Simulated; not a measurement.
**Data sheet: ZnCu$_{2}$SnS$_{4}$ (DFT)**

ZnCu₂SnS₄:
```
CELL_PARAMETERS angstrom
     -2.65870     2.65870     5.32129
      2.65870    -2.65870     5.32129
      2.65870     2.65870    -5.32129
ATOMIC_POSITIONS crystal
  Cu 0.00000 0.00000 0.00000
  Cu 0.75000 0.25000 0.50000
  Zn 0.25000 0.75000 0.50000
  Sn 0.50000 0.50000 0.00000
  S  0.36983 0.89999 0.00918
  S  0.10001 0.10919 0.46984
  S  0.89081 0.36065 0.99082
  S  0.63935 0.63017 0.53016
```

Space group I-4 (No. 82); conventional cell a = b = 5.3174 Å, c = 10.6426 Å, α = β = γ = 90.00°.

Method: LDA (plane waves, PAW). Structure relaxed to zero pressure with the same functional. Other levels are named where they apply.

**Cell and energy**

| Property | Result |
|---|---|
| Volume per atom | 18.81 Å³ |
| Density | 4.85 g/cm³ |
| Formation energy from the elements (no fitted shifts) | -0.51 eV/atom |

**Electronic structure**

| Item | Value |
|---|---|
| Band gap | 0.14 eV (direct) |
| Valence-band maximum | at Γ |
| Conduction-band minimum | at Γ |
| Electron effective mass | 0.034, 0.040, 0.040 mₑ (principal values) |
| Hole effective mass | 0.034, 0.68, 0.68 mₑ (principal values) |

**Mechanics**

| Item | Result |
|---|---|
| Bulk modulus (Birch–Murnaghan fit) | 88.0 GPa |
| Pressure derivative B′ | 4.8 |

**Phonons**

| Item | Result |
|---|---|
| Highest zone-centre frequency (without LO–TO term) | 349 cm⁻¹ |
| Zone-centre stability | no imaginary mode at Γ |

Measured values beside these (the calculation is for a static lattice, so differences also hold thermal and zero-point effects unless the basis says static lattice):

```tsv
quantity	measured	LDA	basis and source
c (Å)	10.871	10.643	temperature not stated; as given in S. Poyyapakkam Ramkumar, Y. Gillet, A. Miglio et al., Physical review. B. (2016), arXiv:1610.05678
```

The cell was relaxed with LDA under the symmetry of its start. The run is not spin-polarised. The references are the lowest solids computed at this level, not always the standard phases. Scalar-relativistic: spin–orbit coupling is off unless named, which matters more the heavier the elements.

Potentials: the later of the program's two PAW sets.
